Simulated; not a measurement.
# AlP2H (singlet): one geometry, many settings at a displaced geometry (v1), part 2 of 2

Gaussian basis; the settings change from run to run.

## (7) CCSD on RHF/6-31G*

in.yaml reads:

```yaml
crystal:
  periodic: [false, false, false]
  atoms:
    - {symbol: Al, position_ang: [-0.015321, -0.009087, 1.370055]}
    - {symbol: P, position_ang: [-0.016154, 1.022208, -0.622864]}
    - {symbol: P, position_ang: [0.031810, -1.013358, -0.665477]}
    - {symbol: H, position_ang: [-0.070967, -0.028734, 2.915421]}
basis:
  gaussian: {orbitals: "6-31G*"}
magnetization: {spin_polarized: false}
correlation: {method: ccsd, electrons: valence}
scf: {omitted_lower_state_checks: [cluster_reference]}
```

The run is started by

```
$ dft run in.yaml --threads 1 --pin off --events-out ev --progress --plain --max-ram 2393MiB
```

Output:

```text
Functional definition: HF
  name "HF"
  cite "Fock, Z. Phys. 61, 126 (1930) doi:10.1007/BF01340294"
  parent pbe
  exchange = exact_x
  correlation = 0
these checks for a lower state are left out or cut short: cluster_reference
530 factors; integrals over basis functions are off by at most 7.7e-4 eV
mean field evaluation 1: about -25139.9096 eV, gradient 1.2e1 eV
mean field evaluation 2: about -25139.9599 eV, gradient 1.2e1 eV
mean field evaluation 4: about -25140.7535 eV, gradient 1.6e0 eV
mean field evaluation 8: about -25140.7697 eV, gradient 6.8e-4 eV
mean field -25140.76969702 eV, -923.9062453396 hartree, gradient 2.7e-6 eV, S^2 0.000000; 0 other end points of the search recorded, 0 dependent functions left out; unrestricted orbitals would lower it
15 core orbitals not correlated: weight in the atoms' cores, before any rotation towards them, 1.000 or more for the frozen orbitals, at most 0.000 for the correlated occupied ones
reference -25140.76969702 eV, -923.9062453396 hartree; 7, 7 occupied and 37, 37 virtual orbitals, 530 factors
second order -7.08316837 eV of doubles, -0.00000000 eV of singles
cycle   1  -7.51501057 eV  change   -4.3e-1 eV  update   8.9e-2
cycle   2  -7.83265045 eV  change   -3.2e-1 eV  update   3.2e-2
cycle   3  -7.88697352 eV  change   -5.4e-2 eV  update   1.3e-2
cycle   4  -7.88557313 eV  change    1.4e-3 eV  update   4.2e-3
cycle   5  -7.88592831 eV  change   -3.6e-4 eV  update   1.5e-3
cycle   6  -7.88574592 eV  change    1.8e-4 eV  update   5.7e-4
cycle   7  -7.88579808 eV  change   -5.2e-5 eV  update   1.6e-4
cycle   8  -7.88580702 eV  change   -8.9e-6 eV  update   5.6e-5
cycle   9  -7.88579067 eV  change    1.6e-5 eV  update   2.7e-5
cycle  10  -7.88579266 eV  change   -2.0e-6 eV  update   1.8e-5
cycle  11  -7.88579669 eV  change   -4.0e-6 eV  update   1.1e-5
Total energy: -25148.65549371 eV, -924.1960430229 hartree
Checks for a lower state left out: cluster_reference
```

Run time: 3.2 s. Hardware: 1 thread of Intel Xeon at 2.50GHz, shared host.

From the report: correlation -7.8858 eV; T1 0.017; largest double amplitude 0.13.

## (8) CISD/cc-pVDZ

in.yaml: that of step 7 with these lines changed.

```diff
@@ -8,5 +8,4 @@
 basis:
-  gaussian: {orbitals: "6-31G*"}
-magnetization: {spin_polarized: false}
-correlation: {method: ccsd, electrons: valence}
-scf: {omitted_lower_state_checks: [cluster_reference]}
+  gaussian: {orbitals: cc-pVDZ}
+correlation: {active_space: {ras: {orbitals: [7, 0, 37], electrons: 14, max_holes: 2, max_particles: 2}, fixed_orbitals: true}}
+scf: {lower_state_search: off}
```

The command is unchanged.

Output:

```text
Functional definition: HF
  name "HF"
  cite "Fock, Z. Phys. 61, 126 (1930) doi:10.1007/BF01340294"
  parent pbe
  exchange = exact_x
  correlation = 0
these checks for a lower state are left out or cut short: stability, starts, cluster_reference, orbital_swaps, neighbouring_geometries, increment
609 factors; integrals over basis functions are off by at most 1.2e-3 eV
mean field evaluation 1: about -25141.4887 eV, gradient 1.1e1 eV
mean field evaluation 2: about -25141.4971 eV, gradient 1.1e1 eV
mean field evaluation 4: about -25142.2650 eV, gradient 1.6e0 eV
mean field evaluation 8: about -25142.2815 eV, gradient 8.3e-4 eV
mean field -25142.28149928 eV, -923.9618030481 hartree, gradient 3.5e-6 eV, S^2 0.000000; 0 other end points of the search recorded, 0 dependent functions left out
reference -25142.28149928 eV, -923.9618030481 hartree; 22, 22 occupied and 37, 37 virtual orbitals, 609 factors
state -25149.68828461 eV, -924.2339973884 hartree
Total energy: -25149.68828461 eV, -924.2339973884 hartree
Checks for a lower state left out: stability, starts, cluster_reference, orbital_swaps, neighbouring_geometries, increment
```

Wall time 5.5 s (1 thread of Intel Xeon at 2.50GHz, shared host).

From the report: 95,572 determinants.

## (9) CCSDT(Q)/STO-3G

in.yaml reads:

```yaml
crystal:
  periodic: [false, false, false]
  atoms:
    - {symbol: Al, position_ang: [-0.015321, -0.009087, 1.370055]}
    - {symbol: P, position_ang: [-0.016154, 1.022208, -0.622864]}
    - {symbol: P, position_ang: [0.031810, -1.013358, -0.665477]}
    - {symbol: H, position_ang: [-0.070967, -0.028734, 2.915421]}
basis:
  gaussian: {orbitals: STO-3G}
magnetization: {spin_polarized: false}
hamiltonian: {xc: {name: r2SCAN}}
correlation: {method: ccsdt_q, electrons: all, diis_vectors: 12}
scf: {lower_state_search: light}
```

The command is unchanged.

Output:

```text
Functional definition: r2SCAN
  name "r2SCAN"
  cite "Furness, Kaplan, Ning, Perdew & Sun, J. Phys. Chem. Lett. 11, 8208 (2020) doi:10.1021/acs.jpclett.0c02405"
  cite "Furness, Kaplan, Ning, Perdew & Sun, J. Phys. Chem. Lett. 11, 9248 (2020) doi:10.1021/acs.jpclett.0c03077"
  parent r2scan
  parameter k0 = 0.174
  parameter k1 = 0.065
  parameter a1 = 4.9479
  exchange = r2scan_x(k0 = k0, k1 = k1, a1 = a1)
  correlation = r2scan_c
507 factors; integrals over basis functions are off by at most 2.9e-8 eV
mean field evaluation 1: about -24895.5095 eV, gradient 2.1e1 eV
mean field evaluation 2: about -24895.4820 eV, gradient 2.1e1 eV
mean field evaluation 4: about -24897.1254 eV, gradient 4.3e0 eV
mean field evaluation 8: about -24897.2289 eV, gradient 1.1e-1 eV
mean field evaluation 16: about -24897.2289 eV, gradient 3.8e-6 eV
mean field -24897.22888739 eV, -914.9562856638 hartree, gradient 3.8e-6 eV, S^2 0.000000; 0 other end points of the search recorded, 0 dependent functions left out
reference -24852.62817285 eV, -913.3172396357 hartree; 22, 22 occupied and 6, 6 virtual orbitals, 507 factors
second order -4.38732157 eV of doubles, -0.28487597 eV of singles
cycle   1  -4.57236630 eV  change    8.9e-2 eV  update   9.5e-2
cycle   2  -4.85607326 eV  change   -2.8e-1 eV  update   4.8e-2
cycle   3  -5.04078136 eV  change   -1.8e-1 eV  update   2.3e-2
cycle   4  -5.03127816 eV  change    9.5e-3 eV  update   7.8e-3
cycle   5  -5.04017474 eV  change   -8.9e-3 eV  update   4.1e-3
cycle   6  -5.04169083 eV  change   -1.5e-3 eV  update   1.4e-3
cycle   7  -5.04126729 eV  change    4.2e-4 eV  update   6.4e-4
cycle   8  -5.04093468 eV  change    3.3e-4 eV  update   2.3e-4
cycle   9  -5.04091960 eV  change    1.5e-5 eV  update   9.0e-5
cycle  10  -5.04100823 eV  change   -8.9e-5 eV  update   4.3e-5
cycle  11  -5.04100373 eV  change    4.5e-6 eV  update   2.0e-5
cycle  12  -5.04098696 eV  change    1.7e-5 eV  update   1.1e-5
cycle  13  -5.04099813 eV  change   -1.1e-5 eV  update   5.9e-6
cycle  14  -5.04099662 eV  change    1.5e-6 eV  update   3.0e-6
perturbative correction -0.04939607 eV, -0.0018152721 hartree
Total energy: -24857.71856554 eV, -913.5043081167 hartree
```

Wall time 22 s (1 thread of Intel Xeon at 2.50GHz, shared host).

From the report: correlation -5.0904 eV; T1 0.006; largest double amplitude 0.22. The orbitals are Kohn-Sham ones, so correlation energy and T1 don't compare with those on Hartree-Fock orbitals.

## (10) BCCD on UHF/cc-pVDZ

in.yaml reads:

```yaml
crystal:
  periodic: [false, false, false]
  atoms:
    - {symbol: Al, position_ang: [-0.015321, -0.009087, 1.370055]}
    - {symbol: P, position_ang: [-0.016154, 1.022208, -0.622864]}
    - {symbol: P, position_ang: [0.031810, -1.013358, -0.665477]}
    - {symbol: H, position_ang: [-0.070967, -0.028734, 2.915421]}
basis:
  gaussian: {orbitals: cc-pVDZ}
magnetization: {spin_polarized: true, initial_magnetization: 0}
correlation: {method: bccd, electrons: outside_noble_gas}
```

The command is unchanged.

Output:

```text
Functional definition: HF
  name "HF"
  cite "Fock, Z. Phys. 61, 126 (1930) doi:10.1007/BF01340294"
  parent pbe
  exchange = exact_x
  correlation = 0
609 factors; integrals over basis functions are off by at most 1.2e-3 eV
mean field evaluation 1: about -25141.4887 eV, gradient 7.9e0 eV
mean field evaluation 2: about -25141.4971 eV, gradient 7.9e0 eV
mean field evaluation 4: about -25142.2650 eV, gradient 1.1e0 eV
mean field evaluation 8: about -25142.2815 eV, gradient 1.0e-3 eV
mean field evaluation 16: about -25142.2897 eV, gradient 1.8e-3 eV
mean field evaluation 32: about -25142.2815 eV, gradient 3.5e-4 eV
mean field evaluation 64: about -25141.3675 eV, gradient 8.4e-1 eV
mean field evaluation 96: about -25141.3844 eV, gradient 1.2e-3 eV
mean field evaluation 128: about -25139.7728 eV, gradient 2.5e0 eV
mean field evaluation 160: about -25139.0534 eV, gradient 1.9e0 eV
mean field evaluation 192: about -25141.3844 eV, gradient 1.3e-2 eV
mean field evaluation 224: about -25139.2778 eV, gradient 1.8e-1 eV
mean field evaluation 256: about -25141.3844 eV, gradient 5.3e-4 eV
mean field evaluation 288: about -25139.2753 eV, gradient 1.1e-1 eV
mean field -25142.28969783 eV, -923.9621043394 hartree, gradient 2.6e-6 eV, S^2 0.122545; 12 other end points of the search recorded, 0 dependent functions left out
determinant -25142.28969783 eV, -923.9621043394 hartree, with singles and doubles -25150.71461808 eV, -924.2717144476 hartree
determinant -25141.38441894 eV, -923.9288359536 hartree, with singles and doubles -25149.36936195 eV, -924.2222771967 hartree
determinant -25139.54803668 eV, -923.8613501505 hartree, with singles and doubles -25147.95928003 eV, -924.1704576420 hartree
determinant -25139.27553919 eV, -923.8513360523 hartree, with singles and doubles -25147.27259756 eV, -924.1452225269 hartree
15 core orbitals not correlated: weight in the atoms' cores, before any rotation towards them, 1.000 or more for the frozen orbitals, at most 0.000 for the correlated occupied ones
reference -25142.28969783 eV, -923.9621043394 hartree; 7, 7 occupied and 37, 37 virtual orbitals, 609 factors
second order -7.44291362 eV of doubles, -0.00000000 eV of singles
cycle   1  -8.41164778 eV  change    1.3e-2 eV  update   2.0e-2
cycle   2  -8.42655213 eV  change   -1.5e-2 eV  update   1.1e-2
cycle   3  -8.41915998 eV  change    7.4e-3 eV  update   8.2e-3
cycle   4  -8.41649735 eV  change    2.7e-3 eV  update   4.5e-3
cycle   5  -8.41799162 eV  change   -1.5e-3 eV  update   1.8e-3
cycle   6  -8.41772046 eV  change    2.7e-4 eV  update   5.3e-4
cycle   7  -8.41802062 eV  change   -3.0e-4 eV  update   1.7e-4
cycle   8  -8.41800454 eV  change    1.6e-5 eV  update   7.1e-5
cycle   9  -8.41798254 eV  change    2.2e-5 eV  update   3.2e-5
cycle  10  -8.41798810 eV  change   -5.6e-6 eV  update   1.6e-5
Total energy: -25150.70768593 eV, -924.2714596961 hartree
```

Wall time 38 s (1 thread of Intel Xeon at 2.50GHz, shared host).

From the report: ⟨S²⟩ of the determinant 0.123 (pure singlet: 0.00); correlation -8.4180 eV; largest double amplitude 0.13.

## (11) All runs side by side

| level | correlated | functions | energy (eV) | time |
| --- | --- | --- | --- | --- |
| MP2 on RHF/6-31++G** | outside noble gas | 75 | -25148.1515 | 7.5 s |
| HF/6-31++G** |  | 75 | -25140.8335 | 3.1 s |
| CCSD/cc-pVDZ (on PBE0 orbitals) | all | 59 | -25151.1868 | 16 s |
| CCSD(T) on UHF/STO-3G | valence | 28 | -24857.3978 | 6 s |
| MP2 on UHF/def2-SVP | outside noble gas | 59 | -25141.5183 | 13 s |
| CCSD on RHF/6-31G* | valence | 59 | -25148.6555 | 3.2 s |
| CISD/cc-pVDZ | outside noble gas | 59 | -25149.6883 | 5.5 s |
| CCSDT(Q)/STO-3G (on r2SCAN orbitals) | all | 28 | -24857.7186 | 22 s |
| BCCD on UHF/cc-pVDZ | outside noble gas | 59 | -25150.7077 | 38 s |

## (12) Summary of results

The summary covers parts 1 to 2.

```
quantity                      value
    runs                          9
quickest        HF/6-31++G**, 3.1 s
 slowest  BCCD on UHF/cc-pVDZ, 38 s
```

In words: Total energies in different bases, with other cores or another treatment of relativity can't be set against each other. BCCD on UHF/cc-pVDZ took 12 times as long as HF/6-31++G**; the jobs differ in more than the method.
